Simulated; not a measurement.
# B2H (quartet): wave-function methods side by side at distance B1–H3 = 0.957 Å, 6-31G

How much of the correlation energy of B2H (quartet) does each wave-function method recover here?

Computed with an electronic-structure code, Gaussian basis. Level: 6-31G, core rule «outside noble gas», up to 2 orbitals frozen.

To be run: UHF; CCSD(T) on ROHF; CCSD(T) on UHF; BCCD(T) on ROHF; CISD; CCSDT(Q) on ROHF; CCSDT(Q) on UHF; CISDTQ; CCSDTQ on ROHF; CCSDTQ on UHF; CASSCF and MRCISD+Q, 5 electrons in 5 orbitals; CASSCF and NEVPT2, 5 electrons in 5 orbitals; CASSCF and MRCISD+Q, 7 electrons in 9 orbitals; CASSCF and NEVPT2, 7 electrons in 9 orbitals; Full CI.

24 further runs of the same task are left out: 2 for a known fault of the program, 17 that didn't finish, 5 set aside as unsound or not needed.

## 1. What is computed

The geometry derives from a PBE0/def2-TZVP stationary point (not a proven minimum). One bond is set to the value named and the two fragments are kept rigid.

3 atoms, charge 0, spin multiplicity 4.

Atoms are counted from 1 here; the program's logs count them from 0.

Bond lengths: B1–B2 1.520 Å, B1–H3 0.957 Å. Angles: B2–B1–H3 180.0°.

In the tables R marks a restricted open-shell determinant and U an unrestricted one; 'pair' is the active space of 5 electrons in 5 orbitals; 'valence' is the active space of 7 electrons in 9 orbitals; energies count from the table's Hartree-Fock row.

## 2. UHF

Input file in.yaml:

```yaml
crystal:
  periodic: [false, false, false]
  atoms:
    - {symbol: B, position_ang: [0.000000, 0.000000, 0.187809]}
    - {symbol: B, position_ang: [0.000000, 0.000000, -1.332618]}
    - {symbol: H, position_ang: [0.000000, 0.000000, 1.144809]}
basis:
  gaussian: {orbitals: 6-31G}
magnetization: {spin_polarized: true, initial_magnetization: 3}
hamiltonian: {xc: hf}
output: {orbitals: {seedname: orbitals}}
```

Run with:

```
> dft run in.yaml --threads 1 --pin off --events-out ev --progress --plain --max-ram 2393MiB
```

The program printed:

```text
Functional definition: HF
  name "HF"
  cite "Fock, Z. Phys. 61, 126 (1930) doi:10.1007/BF01340294"
  parent pbe
  exchange = exact_x
  correlation = 0
284 factors; integrals over basis functions are off by at most 1.3e-4 eV
mean field evaluation 1: about -1352.2354 eV, gradient 9.1e0 eV
mean field evaluation 2: about -1352.2439 eV, gradient 9.1e0 eV
mean field evaluation 4: about -1353.5192 eV, gradient 1.7e0 eV
mean field evaluation 8: about -1353.6141 eV, gradient 1.1e-1 eV
mean field -1353.61440210 eV, -49.7444117644 hartree, gradient 1.3e-5 eV, S^2 3.753645; 0 other end points of the search recorded, 0 dependent functions left out
reference -1353.61440210 eV, -49.7444117644 hartree; 7, 4 occupied and 13, 16 virtual orbitals, 284 factors
Total energy: -1353.61440210 eV, -49.7444117644 hartree
```

Wall time 0.18 s (1 thread of Intel Xeon at 2.50GHz, shared host).

From the report: ⟨S²⟩ of the determinant 3.754 (pure quartet: 3.75).

## 3. CCSD(T) on ROHF

in.yaml: that of step 2 with these lines changed.

```diff
@@ -8,4 +8,3 @@
   gaussian: {orbitals: 6-31G}
-magnetization: {spin_polarized: true, initial_magnetization: 3}
-hamiltonian: {xc: hf}
-output: {orbitals: {seedname: orbitals}}
+magnetization: {spin_polarized: false, initial_magnetization: 3}
+correlation: {method: ccsd_t, electrons: outside_noble_gas}
```

Same command.

The program printed, cut to the lines that bear on the results:

```text
Functional definition: HF
  name "HF"
  cite "Fock, Z. Phys. 61, 126 (1930) doi:10.1007/BF01340294"
  parent pbe
[...]
284 factors; integrals over basis functions are off by at most 1.3e-4 eV
[...]
mean field -1353.57948508 eV, -49.7431285876 hartree, gradient 1.4e-6 eV, S^2 3.750000; 0 other end points of the search recorded, 0 dependent functions left out
2 core orbitals not correlated: weight in the atoms' cores, before any rotation towards them, 1.000 or more for the frozen orbitals, at most 0.000 for the correlated occupied ones
reference -1353.57948508 eV, -49.7431285876 hartree; 5, 2 occupied and 13, 16 virtual orbitals, 284 factors
second order -1.66186355 eV of doubles, -0.02012961 eV of singles
cycle   1  -2.02694535 eV  change   -3.4e-1 eV  update   5.1e-2
[...]
cycle   9  -2.20408807 eV  change   -3.2e-6 eV  update   4.5e-6
perturbative correction -0.04872310 eV, -0.0017905409 hartree
Total energy: -1355.83229625 eV, -49.8259178711 hartree
```

Run time: 0.51 s. Hardware: 1 thread of Intel Xeon at 2.50GHz, shared host.

From the report: correlation -2.2528 eV; T1 0.020; largest double amplitude 0.10.

## 4. CCSD(T) on UHF

in.yaml: that of step 3 with these lines changed.

```diff
@@ -8,3 +8,3 @@
   gaussian: {orbitals: 6-31G}
-magnetization: {spin_polarized: false, initial_magnetization: 3}
+magnetization: {spin_polarized: true, initial_magnetization: 3}
 correlation: {method: ccsd_t, electrons: outside_noble_gas}
```

The command is unchanged.

The program printed, cut to the lines that bear on the results:

```text
Functional definition: HF
  name "HF"
  cite "Fock, Z. Phys. 61, 126 (1930) doi:10.1007/BF01340294"
  parent pbe
[...]
284 factors; integrals over basis functions are off by at most 1.3e-4 eV
[...]
mean field -1353.61440210 eV, -49.7444117644 hartree, gradient 1.8e-6 eV, S^2 3.753645; 0 other end points of the search recorded, 0 dependent functions left out
2 core orbitals not correlated: weight in the atoms' cores, before any rotation towards them, 1.000 or more for the frozen orbitals, at most 0.000 for the correlated occupied ones
reference -1353.61440210 eV, -49.7444117644 hartree; 5, 2 occupied and 13, 16 virtual orbitals, 284 factors
second order -1.65500868 eV of doubles, -0.00000000 eV of singles
cycle   1  -1.99434648 eV  change   -3.4e-1 eV  update   5.0e-2
[...]
cycle   9  -2.17010158 eV  change   -8.7e-7 eV  update   4.4e-6
perturbative correction -0.04837746 eV, -0.0017778390 hartree
Total energy: -1355.83288114 eV, -49.8259393655 hartree
```

Wall time 0.7 s (1 thread of Intel Xeon at 2.50GHz, shared host).

From the report: ⟨S²⟩ of the determinant 3.754 (pure quartet: 3.75); correlation -2.2185 eV; T1 0.017; largest double amplitude 0.10.

## 5. BCCD(T) on ROHF

in.yaml: that of step 4 with these lines changed.

```diff
@@ -8,3 +8,3 @@
   gaussian: {orbitals: 6-31G}
-magnetization: {spin_polarized: true, initial_magnetization: 3}
-correlation: {method: ccsd_t, electrons: outside_noble_gas}
+magnetization: {spin_polarized: false, initial_magnetization: 3}
+correlation: {method: bccd_t, electrons: outside_noble_gas}
```

Launched as before.

The program printed, cut to the lines that bear on the results:

```text
Functional definition: HF
  name "HF"
  cite "Fock, Z. Phys. 61, 126 (1930) doi:10.1007/BF01340294"
  parent pbe
[...]
284 factors; integrals over basis functions are off by at most 1.3e-4 eV
[...]
mean field -1353.57948508 eV, -49.7431285876 hartree, gradient 1.4e-6 eV, S^2 3.750000; 0 other end points of the search recorded, 0 dependent functions left out
2 core orbitals not correlated: weight in the atoms' cores, before any rotation towards them, 1.000 or more for the frozen orbitals, at most 0.000 for the correlated occupied ones
reference -1353.57948508 eV, -49.7431285876 hartree; 5, 2 occupied and 13, 16 virtual orbitals, 284 factors
second order -1.66186355 eV of doubles, -0.02012961 eV of singles
cycle   1  -2.03676990 eV  change   -3.5e-1 eV  update   5.1e-2
[...]
cycle   9  -2.20191196 eV  change    4.0e-6 eV  update   5.4e-6
perturbative correction -0.05025431 eV, -0.0018468120 hartree
Total energy: -1355.83165135 eV, -49.8258941716 hartree
```

It took 0.77 s on 1 thread of Intel Xeon at 2.50GHz, shared host.

From the report: correlation -2.2522 eV; largest double amplitude 0.10.

## 6. CISD

in.yaml: that of step 5 with these lines changed.

```diff
@@ -9,2 +9,2 @@
 magnetization: {spin_polarized: false, initial_magnetization: 3}
-correlation: {method: bccd_t, electrons: outside_noble_gas}
+correlation: {active_space: {ras: {orbitals: [2, 3, 13], electrons: 7, max_holes: 2, max_particles: 2}, fixed_orbitals: true}}
```

Same command.

The program printed:

```text
Functional definition: HF
  name "HF"
  cite "Fock, Z. Phys. 61, 126 (1930) doi:10.1007/BF01340294"
  parent pbe
  exchange = exact_x
  correlation = 0
284 factors; integrals over basis functions are off by at most 1.3e-4 eV
mean field evaluation 1: about -1352.1701 eV, gradient 1.0e1 eV
mean field evaluation 2: about -1352.1769 eV, gradient 1.0e1 eV
mean field evaluation 4: about -1353.5300 eV, gradient 1.3e0 eV
mean field evaluation 8: about -1353.5794 eV, gradient 1.1e-1 eV
mean field -1353.57948508 eV, -49.7431285876 hartree, gradient 1.4e-6 eV, S^2 3.750000; 0 other end points of the search recorded, 0 dependent functions left out
reference -1353.57948508 eV, -49.7431285876 hartree; 7, 4 occupied and 13, 16 virtual orbitals, 284 factors
state -1355.73513264 eV, -49.8223471743 hartree
Total energy: -1355.73513264 eV, -49.8223471743 hartree
```

It took 1.2 s on 1 thread of Intel Xeon at 2.50GHz, shared host.

From the report: 2,664 determinants.

## 7. CCSDT(Q) on ROHF

in.yaml: that of step 6 with these lines changed.

```diff
@@ -9,2 +9,2 @@
 magnetization: {spin_polarized: false, initial_magnetization: 3}
-correlation: {active_space: {ras: {orbitals: [2, 3, 13], electrons: 7, max_holes: 2, max_particles: 2}, fixed_orbitals: true}}
+correlation: {method: ccsdt_q, electrons: outside_noble_gas}
```

The command is unchanged.

The program printed, cut to the lines that bear on the results:

```text
Functional definition: HF
  name "HF"
  cite "Fock, Z. Phys. 61, 126 (1930) doi:10.1007/BF01340294"
  parent pbe
[...]
436 factors; integrals over basis functions are off by at most 1.3e-7 eV
[...]
mean field -1353.57951847 eV, -49.7431298148 hartree, gradient 1.4e-6 eV, S^2 3.750000; 0 other end points of the search recorded, 0 dependent functions left out
2 core orbitals not correlated: weight in the atoms' cores, before any rotation towards them, 1.000 or more for the frozen orbitals, at most 0.000 for the correlated occupied ones
reference -1353.57951847 eV, -49.7431298148 hartree; 5, 2 occupied and 13, 16 virtual orbitals, 436 factors
second order -1.66187301 eV of doubles, -0.02012897 eV of singles
cycle   1  -2.02694882 eV  change   -3.4e-1 eV  update   5.4e-2
[...]
cycle  14  -2.26912171 eV  change    5.6e-7 eV  update   2.6e-7
perturbative correction -0.00399519 eV, -0.0001468206 hartree
Total energy: -1355.85263538 eV, -49.8266653203 hartree
```

Wall time 4.3 s (1 thread of Intel Xeon at 2.50GHz, shared host).

From the report: correlation -2.2731 eV; T1 0.021; largest double amplitude 0.10.

## 8. CCSDT(Q) on UHF

in.yaml: that of step 7 with these lines changed.

```diff
@@ -8,3 +8,3 @@
   gaussian: {orbitals: 6-31G}
-magnetization: {spin_polarized: false, initial_magnetization: 3}
+magnetization: {spin_polarized: true, initial_magnetization: 3}
 correlation: {method: ccsdt_q, electrons: outside_noble_gas}
```

Launched as before.

The program printed, cut to the lines that bear on the results:

```text
Functional definition: HF
  name "HF"
  cite "Fock, Z. Phys. 61, 126 (1930) doi:10.1007/BF01340294"
  parent pbe
[...]
436 factors; integrals over basis functions are off by at most 1.3e-7 eV
[...]
mean field -1353.61443449 eV, -49.7444129546 hartree, gradient 1.8e-6 eV, S^2 3.753645; 0 other end points of the search recorded, 0 dependent functions left out
2 core orbitals not correlated: weight in the atoms' cores, before any rotation towards them, 1.000 or more for the frozen orbitals, at most 0.000 for the correlated occupied ones
reference -1353.61443449 eV, -49.7444129546 hartree; 5, 2 occupied and 13, 16 virtual orbitals, 436 factors
second order -1.65501850 eV of doubles, -0.00000000 eV of singles
cycle   1  -1.99435109 eV  change   -3.4e-1 eV  update   5.4e-2
[...]
cycle  14  -2.23469090 eV  change    5.4e-7 eV  update   2.5e-7
perturbative correction -0.00398488 eV, -0.0001464416 hartree
Total energy: -1355.85311027 eV, -49.8266827721 hartree
```

Wall time 3.3 s (1 thread of Intel Xeon at 2.50GHz, shared host).

From the report: ⟨S²⟩ of the determinant 3.754 (pure quartet: 3.75); correlation -2.2387 eV; T1 0.017; largest double amplitude 0.10.

## 9. CISDTQ

in.yaml: that of step 8 with these lines changed.

```diff
@@ -8,3 +8,3 @@
   gaussian: {orbitals: 6-31G}
-magnetization: {spin_polarized: true, initial_magnetization: 3}
-correlation: {method: ccsdt_q, electrons: outside_noble_gas}
+magnetization: {spin_polarized: false, initial_magnetization: 3}
+correlation: {active_space: {ras: {orbitals: [2, 3, 13], electrons: 7, max_holes: 4, max_particles: 4}, fixed_orbitals: true}}
```

Launched as before.

The program printed:

```text
Functional definition: HF
  name "HF"
  cite "Fock, Z. Phys. 61, 126 (1930) doi:10.1007/BF01340294"
  parent pbe
  exchange = exact_x
  correlation = 0
284 factors; integrals over basis functions are off by at most 1.3e-4 eV
mean field evaluation 1: about -1352.1701 eV, gradient 1.0e1 eV
mean field evaluation 2: about -1352.1769 eV, gradient 1.0e1 eV
mean field evaluation 4: about -1353.5300 eV, gradient 1.3e0 eV
mean field evaluation 8: about -1353.5794 eV, gradient 1.1e-1 eV
mean field -1353.57948508 eV, -49.7431285876 hartree, gradient 1.4e-6 eV, S^2 3.750000; 0 other end points of the search recorded, 0 dependent functions left out
reference -1353.57948508 eV, -49.7431285876 hartree; 7, 4 occupied and 13, 16 virtual orbitals, 284 factors
state -1355.85245619 eV, -49.8266587351 hartree
Total energy: -1355.85245619 eV, -49.8266587351 hartree
```

Run time: 7 s. Hardware: 1 thread of Intel Xeon at 2.50GHz, shared host.

From the report: 95,829 determinants.

## 10. CCSDTQ on ROHF

in.yaml: that of step 9 with these lines changed.

```diff
@@ -9,2 +9,2 @@
 magnetization: {spin_polarized: false, initial_magnetization: 3}
-correlation: {active_space: {ras: {orbitals: [2, 3, 13], electrons: 7, max_holes: 4, max_particles: 4}, fixed_orbitals: true}}
+correlation: {method: ccsdtq, electrons: outside_noble_gas}
```

Launched as before.

The program printed, cut to the lines that bear on the results:

```text
Functional definition: HF
  name "HF"
  cite "Fock, Z. Phys. 61, 126 (1930) doi:10.1007/BF01340294"
  parent pbe
[...]
436 factors; integrals over basis functions are off by at most 1.3e-7 eV
[...]
mean field -1353.57951847 eV, -49.7431298148 hartree, gradient 1.4e-6 eV, S^2 3.750000; 0 other end points of the search recorded, 0 dependent functions left out
2 core orbitals not correlated: weight in the atoms' cores, before any rotation towards them, 1.000 or more for the frozen orbitals, at most 0.000 for the correlated occupied ones
reference -1353.57951847 eV, -49.7431298148 hartree; 5, 2 occupied and 13, 16 virtual orbitals, 436 factors
second order -1.66187301 eV of doubles, -0.02012897 eV of singles
cycle   1  -2.02694882 eV  change   -3.4e-1 eV  update   5.4e-2
[...]
cycle  15  -2.27434634 eV  change    3.5e-7 eV  update   1.9e-7
Total energy: -1355.85386481 eV, -49.8267105011 hartree
```

Wall time 29 s (1 thread of Intel Xeon at 2.50GHz, shared host).

From the report: correlation -2.2743 eV; T1 0.021; largest double amplitude 0.10.

## 11. CCSDTQ on UHF

in.yaml: that of step 10 with these lines changed.

```diff
@@ -8,3 +8,3 @@
   gaussian: {orbitals: 6-31G}
-magnetization: {spin_polarized: false, initial_magnetization: 3}
+magnetization: {spin_polarized: true, initial_magnetization: 3}
 correlation: {method: ccsdtq, electrons: outside_noble_gas}
```

The command is unchanged.

The program printed, cut to the lines that bear on the results:

```text
Functional definition: HF
  name "HF"
  cite "Fock, Z. Phys. 61, 126 (1930) doi:10.1007/BF01340294"
  parent pbe
[...]
436 factors; integrals over basis functions are off by at most 1.3e-7 eV
[...]
mean field -1353.61443449 eV, -49.7444129546 hartree, gradient 1.8e-6 eV, S^2 3.753645; 0 other end points of the search recorded, 0 dependent functions left out
2 core orbitals not correlated: weight in the atoms' cores, before any rotation towards them, 1.000 or more for the frozen orbitals, at most 0.000 for the correlated occupied ones
reference -1353.61443449 eV, -49.7444129546 hartree; 5, 2 occupied and 13, 16 virtual orbitals, 436 factors
second order -1.65501850 eV of doubles, -0.00000000 eV of singles
cycle   1  -1.99435109 eV  change   -3.4e-1 eV  update   5.4e-2
[...]
cycle  14  -2.23990695 eV  change    2.9e-7 eV  update   4.9e-7
Total energy: -1355.85434144 eV, -49.8267280169 hartree
```

It took 26 s on 1 thread of Intel Xeon at 2.50GHz, shared host.

From the report: ⟨S²⟩ of the determinant 3.754 (pure quartet: 3.75); correlation -2.2399 eV; T1 0.017; largest double amplitude 0.10.

## 12. CASSCF and MRCISD+Q, 5 electrons in 5 orbitals

in.yaml: that of step 11 with these lines changed.

```diff
@@ -8,3 +8,3 @@
   gaussian: {orbitals: 6-31G}
-magnetization: {spin_polarized: true, initial_magnetization: 3}
-correlation: {method: ccsdtq, electrons: outside_noble_gas}
+magnetization: {spin_polarized: false, initial_magnetization: 3}
+correlation: {method: fic_mrcisd_q, electrons: outside_noble_gas, active_space: {window: {electrons: 5, orbitals: 5}}}
```

The command is unchanged.

The program printed, cut to the lines that bear on the results:

```text
Functional definition: HF
  name "HF"
  cite "Fock, Z. Phys. 61, 126 (1930) doi:10.1007/BF01340294"
  parent pbe
[...]
284 factors; integrals over basis functions are off by at most 1.3e-4 eV
[...]
mean field -1353.57948508 eV, -49.7431285876 hartree, gradient 1.4e-6 eV, S^2 3.750000; 0 other end points of the search recorded, 0 dependent functions left out
reference -1353.57948508 eV, -49.7431285876 hartree; 7, 4 occupied and 13, 16 virtual orbitals, 284 factors
state -1353.87266128 eV, -49.7539026141 hartree
contracted CI cycle   1: correlation 0.00000000 eV, 0.0000000000 hartree, residual 8.93e0 eV
contracted CI cycle   2: correlation -1.75021319 eV, -0.0643191483 hartree, residual 1.91e0 eV
contracted CI cycle   3: correlation -1.84827584 eV, -0.0679228844 hartree, residual 6.80e-1 eV
contracted CI cycle   4: correlation -1.86068610 eV, -0.0683789530 hartree, residual 2.54e-1 eV
[...]
contracted CI cycle   3: correlation -1.91212700 eV, -0.0702693711 hartree, residual 6.72e-1 eV
contracted CI cycle   4: correlation -1.92508455 eV, -0.0707455522 hartree, residual 2.42e-1 eV
contracted CI cycle   5: correlation -1.92673995 eV, -0.0708063873 hartree, residual 1.07e-1 eV
contracted CI cycle   6: correlation -1.92701503 eV, -0.0708164962 hartree, residual 3.85e-2 eV
contracted CI cycle   7: correlation -1.92704921 eV, -0.0708177524 hartree, residual 1.22e-2 eV
contracted CI cycle   8: correlation -1.92705269 eV, -0.0708178801 hartree, residual 3.85e-3 eV
contracted CI cycle   9: correlation -1.92705305 eV, -0.0708178933 hartree, residual 1.46e-3 eV
contracted CI cycle  10: correlation -1.92705310 eV, -0.0708178951 hartree, residual 5.17e-4 eV
state -1353.79304055 eV, -49.7509766065 hartree; corrected -1355.82484732 eV, -49.8256441279 hartree
state -1353.87266128 eV, -49.7539026141 hartree; corrected -1355.84238546 eV, -49.8262886428 hartree
[...]
Total energy: -1355.84238546 eV, -49.8262886428 hartree
```

Run time: 2.4 s. Hardware: 1 thread of Intel Xeon at 2.50GHz, shared host.

From the report: 11 determinants; active occupations 1.99, 1.00, 1.00, 1.00, 0.01.

## 13. CASSCF and NEVPT2, 5 electrons in 5 orbitals

in.yaml: that of step 12 with these lines changed.

```diff
@@ -9,2 +9,2 @@
 magnetization: {spin_polarized: false, initial_magnetization: 3}
-correlation: {method: fic_mrcisd_q, electrons: outside_noble_gas, active_space: {window: {electrons: 5, orbitals: 5}}}
+correlation: {method: sc_nevpt2, electrons: outside_noble_gas, active_space: {window: {electrons: 5, orbitals: 5}}}
```

The command is unchanged.

The program printed, cut to the lines that bear on the results:

```text
Functional definition: HF
  name "HF"
  cite "Fock, Z. Phys. 61, 126 (1930) doi:10.1007/BF01340294"
  parent pbe
[...]
284 factors; integrals over basis functions are off by at most 1.3e-4 eV
[...]
mean field -1353.57948508 eV, -49.7431285876 hartree, gradient 1.4e-6 eV, S^2 3.750000; 0 other end points of the search recorded, 0 dependent functions left out
reference -1353.57948508 eV, -49.7431285876 hartree; 7, 4 occupied and 13, 16 virtual orbitals, 284 factors
state -1353.87266128 eV, -49.7539026141 hartree
state -1353.87266128 eV, -49.7539026141 hartree; corrected -1355.16182625 eV, -49.8012785531 hartree
state -1353.79304055 eV, -49.7509766065 hartree
state -1353.79304055 eV, -49.7509766065 hartree; corrected -1355.24891942 eV, -49.8044791678 hartree
state -1353.79304055 eV, -49.7509766065 hartree; corrected -1355.24891942 eV, -49.8044791678 hartree
WARN: the results are in doubt because another end's mean lies 0.080 eV lower, and its corrected mean 0.087 eV higher
Total energy: -1355.24891942 eV, -49.8044791678 hartree
In doubt: another end's mean lies 0.080 eV lower, and its corrected mean 0.087 eV higher
```

It took 1 s on 1 thread of Intel Xeon at 2.50GHz, shared host.

From the report: 25 determinants; active occupations 1.99, 1.00, 1.00, 1.00, 0.01. Mind the lines of doubt at the end of the log.

[end of part 1 of 2]
